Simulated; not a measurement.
**P₂H₂+ (quartet): inputs that go wrong**

3 inputs are run for P₂H₂+ (quartet) as typed; the log has to tell whether the result can be used and what must change.

The runs use an electronic-structure code, Gaussian basis; the settings change from run to run.

30 further runs of the same task are left out: 9 that didn't finish, 21 set aside as unsound or not needed.

## 1. The system

The geometry is a PBE0/def2-TZVP stationary point (not a proven minimum) of the parent state, kept for this charge and spin.

4 atoms, charge 1, spin multiplicity 4.

Atoms are counted from 1 here; the program's logs count them from 0.

Bond lengths: P1–P2 2.159 Å, P1–H3 1.428 Å, P2–H4 1.428 Å. Angles: P2–P1–H3 95.2°, P1–P2–H4 95.2°.

## 2. Try 1

Input file in.yaml:

```yaml
crystal:
  periodic: [false, false, false]
  atoms:
    - {symbol: P, position_ang: [-0.031349, -0.073548, 1.077042]}
    - {symbol: P, position_ang: [-0.031350, 0.073548, -1.077042]}
    - {symbol: H, position_ang: [0.963360, 0.931093, 1.276164]}
    - {symbol: H, position_ang: [0.963376, -0.931077, -1.276164]}
basis:
  gaussian: {orbitals: cc-pVDZ}
total_charge: 1
magnetization: {spin_polarized: false, initial_magnetization: 3}
correlation: {method: sc_nevpt2, electrons: outside_noble_gas, active_space: {window: {electrons: 5, orbitals: 5}, states: [{multiplicity: 4, irrep: 12, weights: [1]}]}}
```

Started as:

```console
$ dft run in.yaml --threads 1 --pin off --events-out ev --progress --plain --max-ram 2393MiB
```

Output:

```text
Functional definition: HF
  name "HF"
  cite "Fock, Z. Phys. 61, 126 (1930) doi:10.1007/BF01340294"
  parent pbe
  exchange = exact_x
  correlation = 0
the irreps are read with x along [-0.000, -0.000, 1.000], y along [0.000, -1.000, 0.000] and z along [1.000, 0.000, 0.000] of the geometry given
878 factors; integrals over basis functions are off by at most 1.3e-7 eV
mean field evaluation 1: about -18564.5232 eV, gradient 8.6e0 eV
mean field evaluation 2: about -18564.5610 eV, gradient 8.6e0 eV
mean field evaluation 4: about -18565.2951 eV, gradient 7.7e-1 eV
mean field evaluation 8: about -18565.3014 eV, gradient 4.7e-2 eV
mean field evaluation 16: about -18565.2898 eV, gradient 7.3e-1 eV
mean field evaluation 32: about -18565.2500 eV, gradient 4.5e-1 eV
mean field -18565.30503736 eV, -682.2623761072 hartree, gradient 2.3e-6 eV, S^2 3.750000; 4 other end points of the search recorded, 0 dependent functions left out
reference -18565.30147821 eV, -682.2622453111 hartree; 17, 14 occupied and 29, 32 virtual orbitals, 878 factors
Error: the irrep 12 is not accepted for these orbitals, which take A, B, or 1 to 2
```

Wall time 1.4 s (1 thread of Arm Neoverse V1, shared host).

What is wrong: The run stopped with an error. The symmetry label isn't in the molecule's group. Fix: name an irrep that the log lists.

## 3. Try 2

Input file in.yaml:

```yaml
crystal:
  periodic: [false, false, false]
  atoms:
    - {symbol: P, position_ang: [-0.031349, -0.073548, 1.077042]}
    - {symbol: P, position_ang: [-0.031350, 0.073548, -1.077042]}
    - {symbol: H, position_ang: [0.963360, 0.931093, 1.276164]}
    - {symbol: H, position_ang: [0.963376, -0.931077, -1.276164]}
basis:
  gaussian: {orbitals: def2-SVP}
total_charge: 1
magnetization: {spin_polarized: false, initial_magnetization: 3}
correlation: {method: sc_nevpt2, electrons: outside_noble_gas, active_space: {window: {electrons: 5, orbitals: 5}, states: [{multiplicity: 4, weights: [1, 1]}], root: 2}}
accuracy: high
```

Launched as before.

Output:

```text
Error: the active space averages no state 2, counted from zero
```

It took 0.03 s on 1 thread of Arm Neoverse V1, shared host.

**Diagnosis.** The run was refused. The root asked for lies beyond the states averaged. Cure: average more states or name a lower root.

## 4. Try 3

Input file in.yaml:

```yaml
crystal:
  periodic: [false, false, false]
  atoms:
    - {symbol: P, position_ang: [-0.031350, 0.123548, -1.077042]}
    - {symbol: P, position_ang: [-0.031350, 0.073548, -1.077042]}
    - {symbol: H, position_ang: [0.963360, 0.931093, 1.276164]}
    - {symbol: H, position_ang: [0.963376, -0.931077, -1.276164]}
basis:
  gaussian: {orbitals: cc-pVDZ}
total_charge: 1
magnetization: {spin_polarized: true, initial_magnetization: 3}
correlation: {method: ccsd, electrons: all, diis_vectors: 12}
accuracy: high
output: {forces: true}
```

Same command.

Output:

```text
Functional definition: HF
  name "HF"
  cite "Fock, Z. Phys. 61, 126 (1930) doi:10.1007/BF01340294"
  parent pbe
  exchange = exact_x
  correlation = 0
735 factors; integrals over basis functions are off by at most 3.3e-9 eV
mean field evaluation 1: about 29793.6502 eV, gradient 2.5e2 eV
mean field evaluation 2: about 29792.4209 eV, gradient 2.5e2 eV
mean field evaluation 4: about 29731.8030 eV, gradient 5.4e0 eV
mean field evaluation 8: about 29731.6054 eV, gradient 3.3e-1 eV
mean field evaluation 16: about 29731.5948 eV, gradient 3.3e-6 eV
mean field evaluation 32: about 29731.5950 eV, gradient 1.1e-2 eV
mean field evaluation 64: about 29731.5948 eV, gradient 2.7e-7 eV
mean field evaluation 96: about 29731.5950 eV, gradient 1.4e-2 eV
mean field evaluation 128: about 29792.6184 eV, gradient 2.4e2 eV
mean field evaluation 160: about 29731.7502 eV, gradient 1.2e-2 eV
mean field evaluation 192: about 29732.9217 eV, gradient 3.0e-3 eV
mean field evaluation 224: about 29734.2236 eV, gradient 5.7e-3 eV
mean field evaluation 256: about 29794.1684 eV, gradient 2.5e2 eV
mean field evaluation 288: about 29731.7501 eV, gradient 1.0e-2 eV
mean field evaluation 320: about 29734.8847 eV, gradient 1.3e0 eV
mean field evaluation 352: about 29743.9014 eV, gradient 9.0e0 eV
mean field evaluation 384: about 29744.4979 eV, gradient 1.0e1 eV
mean field 29731.59475649 eV, 1092.6159545023 hartree, gradient 4.8e-8 eV, S^2 3.761745; 12 other end points of the search recorded, 0 dependent functions left out
determinant 29731.59475649 eV, 1092.6159545023 hartree, with singles and doubles 29725.94780554 eV, 1092.4084328825 hartree
determinant 29731.75023699 eV, 1092.6216683051 hartree, with singles and doubles 29726.03779581 eV, 1092.4117399640 hartree
determinant 29732.92167554 eV, 1092.6647178778 hartree, with singles and doubles 29726.88169095 eV, 1092.4427525381 hartree
determinant 29734.22359140 eV, 1092.7125624034 hartree, with singles and doubles 29728.56854257 eV, 1092.5047431919 hartree
determinant 29734.93960102 eV, 1092.7388752715 hartree, with singles and doubles 29729.12639309 eV, 1092.5252438206 hartree
determinant 29731.59475649 eV, 1092.6159545023 hartree, with singles and doubles 29725.94918287 eV, 1092.4084834985 hartree
determinant 29731.75023699 eV, 1092.6216683051 hartree, with singles and doubles 29726.04110784 eV, 1092.4118616787 hartree
reference 29731.59475649 eV, 1092.6159545023 hartree; 17, 14 occupied and 29, 32 virtual orbitals, 735 factors
second order -5.32348528 eV of doubles, -0.00000000 eV of singles
cycle   1  -5.64557553 eV  change   -1.9e-6 eV  update   6.5e-6
cycle   2  -5.64557524 eV  change    2.9e-7 eV  update   5.8e-6
cycle   3  -5.64557783 eV  change   -2.6e-6 eV  update   4.4e-6
cycle   4  -5.64557722 eV  change    6.1e-7 eV  update   3.4e-6
cycle   5  -5.64557775 eV  change   -5.3e-7 eV  update   2.2e-6
cycle   6  -5.64557791 eV  change   -1.6e-7 eV  update   1.6e-6
cycle   7  -5.64557818 eV  change   -2.6e-7 eV  update   1.5e-6
cycle   8  -5.64557839 eV  change   -2.1e-7 eV  update   1.4e-6
cycle   9  -5.64557847 eV  change   -8.7e-8 eV  update   1.4e-6
cycle  10  -5.64557846 eV  change    1.5e-8 eV  update   1.4e-6
cycle  11  -5.64557846 eV  change   -4.9e-9 eV  update   1.3e-6
cycle  12  -5.64557908 eV  change   -6.2e-7 eV  update   1.2e-6
cycle  13  -5.64557936 eV  change   -2.7e-7 eV  update   7.5e-7
cycle  14  -5.64557991 eV  change   -5.6e-7 eV  update   4.1e-7
cycle  15  -5.64557994 eV  change   -2.7e-8 eV  update   1.5e-7
cycle  16  -5.64557999 eV  change   -4.8e-8 eV  update   6.4e-8
cycle  17  -5.64557999 eV  change   -1.0e-9 eV  update   2.9e-8
cycle  18  -5.64557998 eV  change    3.4e-9 eV  update   1.4e-8
cycle  19  -5.64557998 eV  change  -1.6e-10 eV  update   6.7e-9
cycle  20  -5.64557998 eV  change    1.9e-9 eV  update   2.8e-9
the calculation of the forces begins
Error: SIGTERM received: run cancelled behind 395 evaluations of the mean field
```

Run time: 79 s. Hardware: 1 thread of Arm Neoverse V1, shared host.

Diagnosis: The run was cut at its time limit. One atom lies on top of another. The shortest distance is 0.05 Å, against 1.43 Å in the geometry of step 1. Fix: restore its position.

## 5. How the runs ended

```csv
try,level,ended,cause,time
1,"NEVPT2(5,5)/cc-pVDZ",stopped by an error,the symmetry label isn't in the molecule's group,1.4 s
2,"NEVPT2(5,5)/def2-SVP",refused,the root asked for lies beyond the states averaged,0.03 s
3,CCSD on UHF/cc-pVDZ,cut at its time limit,one atom lies on top of another,79 s
```

1 stopped by an error, 1 refused, 1 cut at its time limit.
